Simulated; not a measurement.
**AlBCl (quartet): one geometry, many settings**

Aim: run AlBCl (quartet) at one geometry under a spread of methods and options, and see what each costs and gives.

Method: the settings change from run to run; program: unnamed code, Gaussian basis.

28 further runs of the same task are left out: 7 for a known fault of the program, 6 that didn't finish, 15 set aside as unsound or not needed.

## Step 1: What is computed

The geometry is a PBE0/def2-TZVP stationary point (not a proven minimum).

3 atoms, charge 0, spin multiplicity 4.

Atoms are counted from 1 here; the program's logs count them from 0.

Bond lengths: Al1–B2 1.930 Å, B2–Cl3 1.700 Å. Angles: Al1–B2–Cl3 180.0°.

## Step 2: CASSCF(3,7)/cc-pVDZ

Input file in.yaml:

```yaml
crystal:
  periodic: [false, false, false]
  atoms:
    - {symbol: Al, position_ang: [0.000000, 0.000000, 1.853400]}
    - {symbol: B, position_ang: [0.000000, 0.000000, -0.076600]}
    - {symbol: Cl, position_ang: [0.000000, 0.000000, -1.776800]}
basis:
  gaussian: {orbitals: cc-pVDZ}
magnetization: {spin_polarized: false, initial_magnetization: 3}
correlation: {active_space: {window: {electrons: 3, orbitals: 7}, states: [{multiplicity: 4, weights: [1, 0.5, 1]}], root: 0}}
```

Launch:

```bash
> dft run in.yaml --threads 1 --pin off --events-out ev --progress --plain --max-ram 2393MiB
```

The program printed:

```text
Functional definition: HF
  name "HF"
  cite "Fock, Z. Phys. 61, 126 (1930) doi:10.1007/BF01340294"
  parent pbe
  exchange = exact_x
  correlation = 0
918 factors; integrals over basis functions are off by at most 1.8e-7 eV
mean field evaluation 1: about -19755.3622 eV, gradient 9.2e0 eV
mean field evaluation 2: about -19755.4060 eV, gradient 9.3e0 eV
mean field evaluation 4: about -19756.4479 eV, gradient 1.6e0 eV
mean field evaluation 8: about -19756.4979 eV, gradient 3.8e-1 eV
mean field evaluation 16: about -19756.5059 eV, gradient 2.6e-6 eV
mean field evaluation 32: about -19756.4788 eV, gradient 4.1e-1 eV
mean field -19756.50594514 eV, -726.0382020430 hartree, gradient 2.6e-6 eV, S^2 3.750000; 4 other end points of the search recorded, 0 dependent functions left out
reference -19756.50594514 eV, -726.0382020430 hartree; 19, 16 occupied and 31, 34 virtual orbitals, 918 factors
state -19756.82911661 eV, -726.0500783755 hartree
state -19754.31102130 eV, -725.9575400798 hartree
state -19754.30751309 eV, -725.9574111556 hartree
Total energy: -19756.82911661 eV, -726.0500783755 hartree
```

Run time: 30 s. Hardware: 1 thread of AMD EPYC, shared host.

From the report: 35 determinants; active occupations (of the averaged states) 1.00, 0.69, 0.68, 0.32, 0.31, 0.00, 0.00.

## Step 3: NEVPT2(3,8)/6-31G

Input file in.yaml:

```yaml
crystal:
  periodic: [false, false, false]
  atoms:
    - {symbol: Al, position_ang: [0.000000, 0.000000, 1.853400]}
    - {symbol: B, position_ang: [0.000000, 0.000000, -0.076600]}
    - {symbol: Cl, position_ang: [0.000000, 0.000000, -1.776800]}
basis:
  gaussian: {orbitals: 6-31G}
magnetization: {spin_polarized: false, initial_magnetization: 3}
correlation: {method: sc_nevpt2, electrons: outside_noble_gas, active_space: {window: {electrons: 3, orbitals: 8}}}
accuracy: high
scf: {lower_state_search: light}
output: {forces: true}
```

The command is unchanged.

The program printed, cut to the lines that bear on the results:

```text
Functional definition: HF
  name "HF"
  cite "Fock, Z. Phys. 61, 126 (1930) doi:10.1007/BF01340294"
  parent pbe
[...]
728 factors; integrals over basis functions are off by at most 4.0e-9 eV
[...]
mean field -19754.29030333 eV, -725.9567787085 hartree, gradient 2.6e-8 eV, S^2 3.750000; 2 other end points of the search recorded, 0 dependent functions left out
reference -19754.29030333 eV, -725.9567787085 hartree; 19, 16 occupied and 16, 19 virtual orbitals, 728 factors
state -19754.71281818 eV, -725.9723058427 hartree
state -19754.71281818 eV, -725.9723058427 hartree; corrected -19757.26221288 eV, -726.0659943700 hartree
[...]
Total energy: -19757.26221288 eV, -726.0659943700 hartree
Atom 0 at     0.000000     0.000000     1.853400 Å, force     0.000000     0.000000     0.567121 eV/Å
Atom 1 at     0.000000     0.000000    -0.076600 Å, force    -0.000000    -0.000000     1.347227 eV/Å
Atom 2 at     0.000000     0.000000    -1.776800 Å, force     0.000000     0.000000    -1.914349 eV/Å
Dipole moment:     0.000000     0.000000     0.349666 e Å
```

It took 27 s on 1 thread of AMD EPYC, shared host.

From the report: 18 determinants; active occupations 0.99, 0.97, 0.97, 0.03, 0.03, 0.01, 0.00, 0.00.

## Step 4: NEVPT2(5,8)/cc-pVDZ

Input file in.yaml:

```yaml
crystal:
  periodic: [false, false, false]
  atoms:
    - {symbol: Al, position_ang: [0.000000, 0.000000, 1.853400]}
    - {symbol: B, position_ang: [0.000000, 0.000000, -0.076600]}
    - {symbol: Cl, position_ang: [0.000000, 0.000000, -1.776800]}
basis:
  gaussian: {orbitals: cc-pVDZ, point_charges: [{charge: -0.50, position_ang: [4.004, -0.476, -0.387]}]}
magnetization: {spin_polarized: false, initial_magnetization: 3}
correlation: {method: sc_nevpt2, electrons: valence, active_space: {window: {electrons: 5, orbitals: 8}}}
output: {forces: true}
```

Same command.

The program printed, cut to the lines that bear on the results:

```text
Functional definition: HF
  name "HF"
  cite "Fock, Z. Phys. 61, 126 (1930) doi:10.1007/BF01340294"
  parent pbe
[...]
509 factors; integrals over basis functions are off by at most 9.5e-4 eV
[...]
mean field -19756.48944676 eV, -726.0375957389 hartree, gradient 3.6e-6 eV, S^2 3.750000; 4 other end points of the search recorded, 0 dependent functions left out
reference -19756.48944676 eV, -726.0375957389 hartree; 19, 16 occupied and 31, 34 virtual orbitals, 509 factors
state -19757.82236805 eV, -726.0865796929 hartree
state -19757.82236805 eV, -726.0865796929 hartree; corrected -19763.01233273 eV, -726.2773073769 hartree
[...]
Total energy: -19763.01233273 eV, -726.2773073769 hartree
Atom 0 at     0.000000     0.000000     1.853400 Å, force     0.034095    -0.004053     0.676046 eV/Å
Atom 1 at     0.000000     0.000000    -0.076600 Å, force    -0.039275     0.004669    -0.149636 eV/Å
Atom 2 at     0.000000     0.000000    -1.776800 Å, force     0.008556    -0.001017    -0.539473 eV/Å
Dipole moment:     0.146175    -0.017377     0.208336 e Å
```

Run time: 15 s. Hardware: 1 thread of AMD EPYC, shared host.

From the report: 560 determinants; active occupations 1.94, 1.01, 0.98, 0.98, 0.03, 0.03, 0.02, 0.01.

## Step 5: CISD/cc-pVDZ

Input file in.yaml:

```yaml
crystal:
  periodic: [false, false, false]
  atoms:
    - {symbol: Al, position_ang: [0.000000, 0.000000, 1.853400]}
    - {symbol: B, position_ang: [0.000000, 0.000000, -0.076600]}
    - {symbol: Cl, position_ang: [0.000000, 0.000000, -1.776800]}
basis:
  gaussian: {orbitals: cc-pVDZ}
magnetization: {spin_polarized: false, initial_magnetization: 3}
correlation: {active_space: {ras: {orbitals: [5, 3, 31], electrons: 13, max_holes: 2, max_particles: 2}, fixed_orbitals: true}}
accuracy: high
output: {forces: true}
```

The command is unchanged.

The program printed, cut to the lines that bear on the results:

```text
Functional definition: HF
  name "HF"
  cite "Fock, Z. Phys. 61, 126 (1930) doi:10.1007/BF01340294"
  parent pbe
[...]
997 factors; integrals over basis functions are off by at most 3.6e-9 eV
[...]
mean field -19756.50594519 eV, -726.0382020449 hartree, gradient 6.4e-8 eV, S^2 3.750000; 4 other end points of the search recorded, 0 dependent functions left out
reference -19756.50594519 eV, -726.0382020449 hartree; 19, 16 occupied and 31, 34 virtual orbitals, 997 factors
state -19763.00899813 eV, -726.2771848325 hartree
[...]
Total energy: -19763.00899813 eV, -726.2771848325 hartree
Atom 0 at     0.000000     0.000000     1.853400 Å, force    -0.000000     0.000000     0.263174 eV/Å
Atom 1 at     0.000000     0.000000    -0.076600 Å, force     0.000000    -0.000000     0.494050 eV/Å
Atom 2 at     0.000000     0.000000    -1.776800 Å, force    -0.000000     0.000000    -0.757224 eV/Å
Dipole moment:     0.000000     0.000000     0.289819 e Å
```

Wall time 74 s (1 thread of AMD EPYC, shared host).

From the report: 80,753 determinants.

## Step 6: CCSD/cc-pVDZ

Input file in.yaml:

```yaml
crystal:
  periodic: [false, false, false]
  atoms:
    - {symbol: Al, position_ang: [0.000000, 0.000000, 1.853400]}
    - {symbol: B, position_ang: [0.000000, 0.000000, -0.076600]}
    - {symbol: Cl, position_ang: [0.000000, 0.000000, -1.776800]}
basis:
  gaussian: {orbitals: cc-pVDZ}
magnetization: {spin_polarized: true, initial_magnetization: 3}
hamiltonian: {xc: {name: B3LYP}}
correlation: {method: ccsd, electrons: outside_noble_gas}
accuracy: high
scf: {lower_state_search: full}
output: {forces: true}
```

The command is unchanged.

The program printed, cut to the lines that bear on the results:

```text
Functional definition: B3LYP
  name "B3LYP"
  cite "Stephens, Devlin, Chabalowski & Frisch, J. Phys. Chem. 98, 11623 (1994) doi:10.1021/j100096a001"
  cite "Becke, Phys. Rev. A 38, 3098 (1988) doi:10.1103/PhysRevA.38.3098"
  cite "Lee, Yang & Parr, Phys. Rev. B 37, 785 (1988) doi:10.1103/PhysRevB.37.785"
  cite "Vosko, Wilk & Nusair, Can. J. Phys. 58, 1200 (1980) doi:10.1139/p80-159"
[...]
997 factors; integrals over basis functions are off by at most 3.6e-9 eV
[...]
mean field -19794.06711670 eV, -727.4185496380 hartree, gradient 4.2e-8 eV, S^2 3.753449; 6 other end points of the search recorded, 0 dependent functions left out
11 core orbitals not correlated: weight in the atoms' cores, before any rotation towards them, 1.000 or more for the frozen orbitals, at most 0.000 for the correlated occupied ones
reference -19756.11119471 eV, -726.0236952324 hartree; 8, 5 occupied and 31, 34 virtual orbitals, 997 factors
second order -6.72967680 eV of doubles, -0.22375876 eV of singles
cycle   1  -7.17017358 eV  change   -2.2e-1 eV  update   7.5e-2
[...]
cycle  22  -7.39028185 eV  change  -5.2e-11 eV  update   1.3e-9
[...]
Total energy: -19763.50147656 eV, -726.2952830812 hartree
Atom 0 at     0.000000     0.000000     1.853400 Å, force     0.000000    -0.000000     0.449405 eV/Å
Atom 1 at     0.000000     0.000000    -0.076600 Å, force     0.000000     0.000000     0.354941 eV/Å
Atom 2 at     0.000000     0.000000    -1.776800 Å, force    -0.000000     0.000000    -0.804346 eV/Å
Dipole moment:     0.000000     0.000000     0.264252 e Å
```

It took 65 s on 1 thread of AMD EPYC, shared host.

From the report: ⟨S²⟩ of the determinant 3.753 (pure quartet: 3.75); correlation -7.3903 eV; T1 0.016; largest double amplitude 0.08. The orbitals are Kohn-Sham ones, so correlation energy and T1 don't compare with those on Hartree-Fock orbitals.

## Step 7: The runs in one table


```
                                          level         correlated  functions  energy (eV)  from UCCSDT(Q) (meV)  time
CASSCF(3,7)/cc-pVDZ (lowest root of an average)                            50  -19756.8291                        30 s
                              NEVPT2(3,8)/6-31G  outside noble gas         35  -19757.2622                        27 s
    NEVPT2(5,8)/cc-pVDZ (beside a point charge)            valence         50  -19763.0123                        15 s
                                   CISD/cc-pVDZ            valence         50  -19763.0090                        74 s
               CCSD/cc-pVDZ (on B3LYP orbitals)  outside noble gas         50  -19763.5015                 467.5  65 s
```

## Step 8: Results

| quantity | value |
| --- | --- |
| runs | 5 |
| quickest | NEVPT2(5,8)/cc-pVDZ (beside a point charge), 15 s |
| slowest | CISD/cc-pVDZ, 74 s |

What this shows: Total energies in different bases, with other cores or another treatment of relativity can't be set against each other. CISD/cc-pVDZ took 5 times as long as NEVPT2(5,8)/cc-pVDZ (beside a point charge); the jobs differ in more than the method. Cores frozen from Kohn-Sham orbitals shift the total energy.
